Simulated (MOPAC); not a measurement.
A run for MOPAC: PM7 on CH4O (SMILES CO), a point of a bond scan (R = 1.924 Å).

```
PM7 1SCF PRECISE CHARGE=0 THREADS=1
CH4O

C     -0.62975669 1     0.15473928 1     0.15036511 1
O      0.67883928 1    -0.24765555 1    -0.22921204 1
H     -0.79856416 1     0.05001788 1     1.22795987 1
H     -1.32460837 1    -0.50222009 1    -0.37088788 1
H     -0.84623247 1     1.18809559 1    -0.14286853 1
H      1.95562252 1     0.88148621 1     0.66381656 1
```

Output:

```
*******************************************************************************
 **                                                                           **
 **                              MOPAC v23.2.5                                **
 **                                                                           **
 *******************************************************************************
 ** MOPAC's Digital Object Identifier: https://doi.org/10.5281/zenodo.6511958 **
 **                                                                           **
 ** Please cite the open-source release paper for use of this MOPAC version:  **
 ** J. E. Moussa and J. J. P. Stewart (2026)                                  **
 ** MOPAC: An open-source semiempirical molecular orbital program             **
 ** J. Open Source Softw., 11(119), 8025, https://doi.org/10.21105/joss.08025 **
 *******************************************************************************

                              PM7 CALCULATION RESULTS

 *******************************************************************************
 *  PM7        - The PM7 Hamiltonian to be used
 *
 *
 *
 *                 CHARGE ON SYSTEM = 0
 *
 *
 *
 *  PRECISE    - TIGHTER CRITERIA TO BE USED
 *  1SCF       - DO 1 SCF AND THEN STOP
 *  THREADS=1  - MULTI-THREADING NOT USED
 *  T=         - A TIME OF 172800.0 SECONDS REQUESTED
 *  DUMP=N     - RESTART FILE WRITTEN EVERY 7200.0 SECONDS REQUESTED
 *******************************************************************************
PM7 1SCF PRECISE CHARGE=0 THREADS=1
 CH4O

   ATOM   CHEMICAL          X               Y               Z
  NUMBER   SYMBOL      (ANGSTROMS)     (ANGSTROMS)     (ANGSTROMS)

     1       C         -0.62975669  *   0.15473928  *   0.15036511  *
     2       O          0.67883928  *  -0.24765555  *  -0.22921204  *
     3       H         -0.79856416  *   0.05001788  *   1.22795987  *
     4       H         -1.32460837  *  -0.50222009  *  -0.37088788  *
     5       H         -0.84623247  *   1.18809559  *  -0.14286853  *
     6       H          1.95562252  *   0.88148621  *   0.66381656  *



          CARTESIAN COORDINATES

    NO.       ATOM           X           Y           Z

     1         C         -0.6298      0.1547      0.1504
     2         O          0.6788     -0.2477     -0.2292
     3         H         -0.7986      0.0500      1.2280
     4         H         -1.3246     -0.5022     -0.3709
     5         H         -0.8462      1.1881     -0.1429
     6         H          1.9556      0.8815      0.6638

 General Reference for PM7:
 "Optimization of Parameters for Semiempirical Methods VI: More Modifications to the
 NDDO Approximations and Re-optimization of Parameters", J. J. P. Stewart, J. Mol. Mod., 1:32, 19 (2013)
 https://link.springer.com/article/10.1007/s00894-012-1667-x

           Empirical Formula: C H4 O  =     6 atoms



      MOLECULAR POINT GROUP   :   Cs


      RHF CALCULATION, NO. OF DOUBLY OCCUPIED LEVELS = 7


 -------------------------------------------------------------------------------
 PM7 1SCF PRECISE CHARGE=0 THREADS=1
 CH4O



     1SCF WAS SPECIFIED, SO BFGS WAS NOT USED
     SCF FIELD WAS ACHIEVED


                              PM7 CALCULATION
                                                       MOPAC v23.2.5 Linux




          FINAL HEAT OF FORMATION =         65.01511 KCAL/MOL =     272.02323 KJ/MOL


          COSMO AREA              =         73.71 SQUARE ANGSTROMS
          COSMO VOLUME            =         53.26 CUBIC ANGSTROMS

          IONIZATION POTENTIAL    =          9.369583 EV
          HOMO LUMO ENERGIES (EV) =         -9.370 -1.075
          NO. OF FILLED LEVELS    =          7
          MOLECULAR WEIGHT        =         32.0420         POINT GROUP:  Cs

          MOLECULAR DIMENSIONS (Angstroms)

            Atom       Atom       Distance
            H     6    H     4     3.70745
            O     2    H     5     1.94205
            H     3    O     2     1.58359


          SCF CALCULATIONS        =          1





   ATOM   CHEMICAL          X               Y               Z
  NUMBER   SYMBOL      (ANGSTROMS)     (ANGSTROMS)     (ANGSTROMS)

     1       C         -0.62975669  *   0.15473928  *   0.15036511  *
     2       O          0.67883928  *  -0.24765555  *  -0.22921204  *
     3       H         -0.79856416  *   0.05001788  *   1.22795987  *
     4       H         -1.32460837  *  -0.50222009  *  -0.37088788  *
     5       H         -0.84623247  *   1.18809559  *  -0.14286853  *
     6       H          1.95562252  *   0.88148621  *   0.66381656  *

                             CARTESIAN COORDINATES

   1    C       -0.629756690     0.154739280     0.150365110
   2    O        0.678839280    -0.247655550    -0.229212040
   3    H       -0.798564160     0.050017880     1.227959870
   4    H       -1.324608370    -0.502220090    -0.370887880
   5    H       -0.846232470     1.188095590    -0.142868530
   6    H        1.955622520     0.881486210     0.663816560


           Empirical Formula: C H4 O  =     6 atoms



      MOLECULAR POINT GROUP   :   Cs


                  EIGENVALUES
 -26.62950 -22.64846 -14.42493 -14.28944 -13.61495  -9.74826  -9.36958  -1.07491
   4.57831   5.98087   6.02601   6.78148


              NET ATOMIC CHARGES AND DIPOLE CONTRIBUTIONS

  ATOM NO.   TYPE          CHARGE      No. of ELECS.   s-Pop       p-Pop
    1          C          -0.188654        4.1887     1.06821     3.12045
    2          O          -0.540708        6.5407     1.94357     4.59714
    3          H           0.102949        0.8971     0.89705
    4          H           0.135663        0.8643     0.86434
    5          H           0.102948        0.8971     0.89705
    6          H           0.387803        0.6122     0.61220
 DIPOLE           X         Y         Z       TOTAL
 POINT-CHG.     0.774     2.430     1.990     3.235
 HYBRID         0.123     0.000    -0.004     0.123
 SUM            0.897     2.430     1.987     3.265


          ATOMIC ORBITAL ELECTRON POPULATIONS

     Atom    s        px        py        pz
    1  C   1.06821   0.90702   1.10803   1.10539
    2  O   1.94357   1.23824   1.62560   1.73330
    3  H   0.89705
    4  H   0.86434
    5  H   0.89705
    6  H   0.61220

 **********************
 *                    *
 * JOB ENDED NORMALLY *
 *                    *
 **********************




 == MOPAC DONE ==
```

The run finished.

Cost: roughly 0.020 core-seconds.
